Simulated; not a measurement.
**Property card for SnO2**

SnO2:
```yaml
crystal:
  lattice:
    - [4.75849, 0.00000, 0.00000]
    - [0.00000, 4.75849, 0.00000]
    - [0.00000, 0.00000, 3.20015]
  atoms:
    - { symbol: Sn, position: [0.50000, 0.50000, 0.50000] }
    - { symbol: Sn, position: [0.00000, 0.00000, 0.00000] }
    - { symbol: O, position: [0.19410, 0.80590, 0.50000] }
    - { symbol: O, position: [0.80590, 0.19410, 0.50000] }
    - { symbol: O, position: [0.69410, 0.69410, 0.00000] }
    - { symbol: O, position: [0.30590, 0.30590, 0.00000] }
```

Space group P4_2/mnm (No. 136), rutile; conventional cell a = b = 4.7585 Å, c = 3.2001 Å, α = β = γ = 90.00°.

Method: DFT-r²SCAN with PAW potentials. Structure relaxed to zero pressure with the same functional. Other levels are named where they apply.

**Cell and energy**

| Quantity | Result |
|---|---|
| Volume per atom | 12.08 Å³ |
| Density | 6.91 g/cm³ |
| Formation energy from the elements (no fitted shifts) | -1.84 eV/atom |

**Electronic structure**

| Property | Value |
|---|---|
| Band gap | 1.79 eV (direct) |
| Valence-band maximum | at Γ |
| Conduction-band minimum | at Γ |

Measured values beside these (the calculation is for a static lattice, so differences also hold thermal and zero-point effects unless the basis says static lattice):

| quantity | measured | r²SCAN | basis and source |
|---|---|---|---|
| a (Å) | 4.737 | 4.758 | room temperature; as given in Zenji Hiroi, Progress in Solid State Chemistry (2015), arXiv:1503.02262 |
| c (Å) | 3.186 | 3.200 | room temperature; as given in Zenji Hiroi, Progress in Solid State Chemistry (2015), arXiv:1503.02262 |

Symmetry was held in the r²SCAN relaxation. The references are the lowest solids computed at this level, not always the standard phases (solids in place of the gases). Spin–orbit coupling is left out wherever it is not named.

Potentials: the earlier of the program's two PAW sets. The files were generated under PBE; for other functionals the program regenerates the frozen cores, and for LDA and PBEsol the local potential too.
